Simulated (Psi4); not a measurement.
**SiH3Cl (chlorosilane): a chain of runs**

Aim: a geometry optimisation (PBE/6-31G*), then vibrational wavenumbers, then a single-point energy (MP2/def2-TZVPP) of SiH3Cl (chlorosilane). 

Program for the calculation: Psi4 1.11.

**Measured values to compare with.**

From NIST CCCBDB, for the gas: dipole moment 1.31 D.

The runs below are set against these values where they give the same quantity.

### 1 The molecule

The species is SiH3Cl (5 atoms), meant as a singlet with charge 0. As SMILES, `[SiH3]Cl`. The shape is that of a PBE0-D4/def2-TZVP optimisation. The run starts from this shape.

Bond lengths: Si1–Cl2 2.054 Å, Si1–H3 1.481 Å, Si1–H4 1.481 Å, Si1–H5 1.481 Å. Angles: Cl2–Si1–H3 108.5°, Cl2–Si1–H4 108.5°, Cl2–Si1–H5 108.5°, H3–Si1–H4 110.4°, H3–Si1–H5 110.4°, H4–Si1–H5 110.4°.

### 2 A geometry optimisation at PBE/6-31G(d) (density fitting, Cartesian functions) (run 1)

clh3si.dat reads:

```
memory 1600 MB

molecule {
  0 1
  Si    -0.112000     0.018600    -0.030900
  Cl     1.838300    -0.513500     0.329900
  H     -0.950900    -0.488300     1.079100
  H     -0.534700    -0.585700    -1.314900
  H     -0.190800     1.495400    -0.104700
  units angstrom
}

set {
  basis 6-31G*
  reference rks
  geom_maxiter 60
}

e_tot = opt("pbe")
```

Started as:

```
$ psi4 -n 1 clh3si.dat clh3si.out
```

clh3si.out:

```text
[...]
  Running in c1 symmetry.
[...]
  Nuclear repulsion =   86.337218216617615
[...]
  Multiplicity = 1
[...]
  Nalpha       = 17
  Nbeta        = 17
[...]
    Number of basis functions: 44
[...]
   @DF-RKS iter   1:  -751.09315999907722   -1.66014e-01   5.86811e-03 DIIS/ADIIS
[...]
   @DF-RKS iter   6:  -751.14248340040683   -2.84217e-12   5.15777e-09 DIIS
[...]
  @DF-RKS Final Energy:  -751.14248340040683
   => Energetics <=
    Nuclear Repulsion Energy =             85.2800825262036852
    One-Electron Energy =               -1207.9802908502715582
    Two-Electron Energy =                 421.4523034173919314
    DFT Exchange-Correlation Energy =     -49.8945784937307693
    Empirical Dispersion Energy =           0.0000000000000000
    VV10 Nonlocal Energy =                  0.0000000000000000
    Total Energy =                       -751.1424834004068316
[...]
 Multipole Moments:
 ------------------------------------------------------------------------------------
     Multipole            Electronic (a.u.)      Nuclear  (a.u.)        Total (a.u.)
 ------------------------------------------------------------------------------------
 L = 1.  Multiply by 2.5417464519 to convert [e a0] to [Debye]
 Dipole X            :          4.4410954           -5.0636324           -0.6225370
 Dipole Y            :         -1.2115672            1.3814106            0.1698434
 Dipole Z            :          0.8215011           -0.9366607           -0.1151596
 Magnitude           :                                                    0.6554851
[...]
  -Total Gradient:
     Atom            X                  Y                   Z
    ------   -----------------  -----------------  -----------------
       1        0.000094649036    -0.000021453209     0.000016312174
       2       -0.000049334212     0.000013324456    -0.000007668380
       3       -0.000022782017     0.000006643145    -0.000006437718
       4       -0.000023375326     0.000010374448    -0.000002926115
       5       -0.000029511696    -0.000000467001    -0.000004384844
[...]
    Final optimized geometry and variables:
    Molecular point group: c1
    Full point group: C1
    Geometry (in Angstrom), charge = 0, multiplicity = 1:
    SI          -1.026221562674     0.279965573849    -0.189831381207
    CL           0.949298662863    -0.258979809797     0.175601678549
    H           -1.878856181258    -0.229245903067     0.928073912198
    H           -1.459224200218    -0.327476466734    -1.485796905667
    H           -1.112453870259     1.770872133366    -0.265525681041
    Psi4 run time: 0:00:16.27
[...]
```

On the terminal:

```text
Optimizer: Optimization complete!
```

Run time: 18 s. Hardware: 1 thread of AMD EPYC 7R43 (Zen 3), shared host; peak memory 0.35 GiB.

The path in brief:

| step | energy from the first frame kept (eV) | largest force (eV/Å) |
| --- | --- | --- |
| 0 | 0.0000 | 0.5154 |
| 1 | -0.0122 | 0.1538 |
| 2 | -0.0129 | 0.0380 |
| 3 | -0.0129 | 0.0051 |

After the run. Bond lengths: Si1–Cl2 2.080 Å, Si1–H3 1.495 Å, Si1–H4 1.495 Å, Si1–H5 1.495 Å. Angles: Cl2–Si1–H3 108.8°, Cl2–Si1–H4 108.8°, Cl2–Si1–H5 108.8°, H3–Si1–H4 110.2°, H3–Si1–H5 110.2°, H4–Si1–H5 110.1°.

### 3 The harmonic vibrations at PBE/6-31G(d) (density fitting, Cartesian functions) (run 2)

clh3si.dat reads:

```
memory 1600 MB

molecule m {
  Si    -0.124888     0.022096    -0.033265
  Cl     1.850632    -0.516849     0.332168
  H     -0.977523    -0.487115     1.084640
  H     -0.557891    -0.585346    -1.329230
  H     -0.211120     1.513003    -0.108959
  units angstrom
}

set basis 6-31G*
set reference rks
set t 600.0
set rotational_symmetry_number 3

result, w = freq('pbe', return_wfn=True)
print_variables()
```

Started as:

```
$ psi4 -i clh3si.dat -o clh3si.out -n 1
```

clh3si.out:

```text
[...]
  Running in c1 symmetry.
[...]
  Nuclear repulsion =   85.280092956303676
[...]
  Multiplicity = 1
[...]
  Nalpha       = 17
  Nbeta        = 17
[...]
    Number of basis functions: 44
[...]
   @DF-RKS iter   1:  -751.09566350632190   -1.97009e-01   5.75850e-03 ADIIS/DIIS
[...]
   @DF-RKS iter   9:  -751.14248238632854   -1.58025e-11   4.51622e-09 DIIS
[...]
  @DF-RKS Final Energy:  -751.14248238632854
   => Energetics <=
    Nuclear Repulsion Energy =             85.2861932619422447
    One-Electron Energy =               -1207.9928766030473071
    Two-Electron Energy =                 421.4591401121417107
    DFT Exchange-Correlation Energy =     -49.8949391573653429
    Empirical Dispersion Energy =           0.0000000000000000
    VV10 Nonlocal Energy =                  0.0000000000000000
    Total Energy =                       -751.1424823863285383
[...]
  -Total Gradient:
     Atom            X                  Y                   Z
    ------   -----------------  -----------------  -----------------
       1       -0.000033269663    -0.000237333158    -0.000380977689
       2       -0.000051166034     0.000005484638    -0.000011362035
       3       -0.000030617867    -0.000038814351    -0.000035936762
       4        0.000113137243     0.000250559060     0.000487071922
       5       -0.000028843156     0.000027852439    -0.000065667587
[...]
  ==> Harmonic Vibrational Analysis <==
[...]
  Freq [cm^-1]                 532.6446            633.3301            637.5032
[...]
  IR activ [km/mol]            62.4115             23.6799             24.2441
[...]
  Freq [cm^-1]                 910.1866            911.1015            923.3190
[...]
  IR activ [km/mol]            55.3205             54.9215             264.2278
[...]
  Freq [cm^-1]                2204.4129           2223.8060           2224.0057
[...]
  IR activ [km/mol]            65.8274             130.6938            130.6239
[...]
  Total E_0, Enthalpy at 0 [K]                                                         -751.11696725 [Eh]
[...]
  Total H, Enthalpy at  600.00 [K]                                                     -751.10509675 [Eh]
[...]
  Total G, Gibbs energy at  600.00 [K]                                                 -751.17272136 [Eh]
[...]
```

Standard output:

```text
Warning: used thermodynamics relations inappropriate for low-frequency modes: ['532.6446']
```

Wall time 88 s (1 thread of AMD EPYC 7R43 (Zen 3), shared host); peak memory 0.34 GiB.

### 4 A single-point energy at MP2/def2-TZVPP (density fitting, density fitting for correlation) (run 3)

clh3si.py reads:

```python
import psi4

psi4.set_memory('1600 MB')
psi4.set_num_threads(1)
psi4.core.set_output_file('psi4.out', False)

mol = psi4.geometry("""
0 1
Si
Cl 1 2.080068
H 1 1.495324 2 108.78198
H 1 1.495327 3 110.15004 2 119.15008
H 1 1.495316 3 110.15086 4 121.70121
""")

psi4.set_options({
    'num_frozen_docc': 10,
})

e, wfn = psi4.energy('mp2/def2-TZVPP', return_wfn=True)
print(f'total energy {e:.8f} hartree = {e * 27.211386:.5f} eV')
for k, v in sorted(psi4.core.scalar_variables().items()):
    print(f'{k:45s} {v:18.10f}')
```

Started as:

```
$ python clh3si.py
```

psi4.out:

```text
[...]
  Running in c1 symmetry.
[...]
  Nuclear repulsion =   85.280086868326478
[...]
  Multiplicity = 1
[...]
  Nalpha       = 17
  Nbeta        = 17
[...]
    Number of basis functions: 126
[...]
   @DF-RHF iter   1:  -750.22029353599646   -4.36463e-01   1.79051e-03 ADIIS/DIIS
[...]
   @DF-RHF iter  10:  -750.24735873722409   -1.71667e-11   3.86863e-09 DIIS
[...]
    Orbital Energies [Eh]
    ---------------------
    Doubly Occupied:
       1A   -104.827329     2A    -68.825239     3A    -10.556684
       4A     -8.023311     5A     -8.022349     6A     -8.022349
       7A     -6.170198     8A     -4.277135     9A     -4.276230
      10A     -4.276230    11A     -1.094641    12A     -0.727871
      13A     -0.527058    14A     -0.526445    15A     -0.526442
      16A     -0.451996    17A     -0.451995
[...]
  @DF-RHF Final Energy:  -750.24735873722409
   => Energetics <=
    Nuclear Repulsion Energy =             85.2800868683264781
    One-Electron Energy =               -1207.8878888736335284
    Two-Electron Energy =                 372.3604432680830314
    Total Energy =                       -750.2473587372240900
[...]
 Multipole Moments:
 ------------------------------------------------------------------------------------
     Multipole            Electronic (a.u.)      Nuclear  (a.u.)        Total (a.u.)
 ------------------------------------------------------------------------------------
 L = 1.  Multiply by 2.5417464519 to convert [e a0] to [Debye]
 Dipole X            :          0.0000004            0.0000008            0.0000012
 Dipole Y            :         -0.0000222            0.0000153           -0.0000069
 Dipole Z            :          4.7386854           -5.3316044           -0.5929190
 Magnitude           :                                                    0.5929190
[...]
```

The script printed:

```text
total energy -750.56776986 hartree = -20423.98930 eV
CURRENT CORRELATION ENERGY                         -0.3204111186
CURRENT ENERGY                                   -750.5677698559
CURRENT REFERENCE ENERGY                         -750.2473587372
CUSTOM SCS-MP2 CORRELATION ENERGY                  -0.3279972606
CUSTOM SCS-MP2 TOTAL ENERGY                      -750.5753559978
DD SOLVATION ENERGY                                 0.0000000000
HF KINETIC ENERGY                                 750.1588307890
HF POTENTIAL ENERGY                             -1500.4061895263
HF TOTAL ENERGY                                  -750.2473587372
HF VIRIAL RATIO                                     2.0001180123
MP2 CORRELATION ENERGY                             -0.3204111186
MP2 DOUBLES ENERGY                                 -0.3204111186
MP2 OPPOSITE-SPIN CORRELATION ENERGY               -0.2552233320
MP2 SAME-SPIN CORRELATION ENERGY                   -0.0651877866
MP2 SINGLES ENERGY                                 -0.0000000000
MP2 TOTAL ENERGY                                 -750.5677698559
NUCLEAR REPULSION ENERGY                           85.2800868683
ONE-ELECTRON ENERGY                             -1207.8878888736
PCM POLARIZATION ENERGY                             0.0000000000
PE ENERGY                                           0.0000000000
SCF ITERATION ENERGY                             -750.2473587372
SCF ITERATIONS                                     10.0000000000
SCF TOTAL ENERGY                                 -750.2473587372
SCS-MP2 CORRELATION ENERGY                         -0.3279972606
SCS-MP2 TOTAL ENERGY                             -750.5753559978
TWO-ELECTRON ENERGY                               372.3604432681
```

Run time: 5.7 s. Hardware: 1 thread of AMD EPYC 7R43 (Zen 3), shared host; peak memory 0.23 GiB.

### 5 Results

| quantity | value |
| --- | --- |
| run 1, PBE/6-31G*: total energy at the end | -751.14248 Eh |
| run 1, PBE/6-31G*: dipole moment | 1.67 D |
| run 1, PBE/6-31G*: HOMO energy | -7.54 eV |
| run 1, PBE/6-31G*: LUMO energy | -1.05 eV |
| run 1, PBE/6-31G*: HOMO–LUMO gap | 6.49 eV |
| run 2, PBE/6-31G*: lowest harmonic wavenumber | 533 cm⁻¹ |
| run 2, PBE/6-31G*: highest harmonic wavenumber | 2224 cm⁻¹ |
| run 2, PBE/6-31G*: zero-point energy | 67.0 kJ/mol |
| run 2, PBE/6-31G*: ideal-gas entropy at 600 K (symmetry number 3 as used) | 70.7 cal/(mol K) |
| run 3, MP2/def2-TZVPP: total energy | -750.56777 Eh |
| run 3, MP2/def2-TZVPP: HOMO energy (Hartree–Fock orbitals) | -12.30 eV |
| run 3, MP2/def2-TZVPP: LUMO energy (Hartree–Fock orbitals) | 2.98 eV |
| run 3, MP2/def2-TZVPP: HOMO–LUMO gap (Hartree–Fock orbitals) | 15.28 eV |
| run 3, MP2/def2-TZVPP: correlation energy (10 core orbitals frozen) | -320.4 mEh |

**Reading.** The optimisation (run 1, PBE/6-31G*) took 4 steps and changed the energy by -0.013 eV. All 9 modes (run 2, PBE/6-31G*) are real, so the shape is a minimum at this level. At PBE/6-31G*: The measured dipole moment is 1.31 D (NIST CCCBDB); the computed value is 0.36 D (27 %) too high.
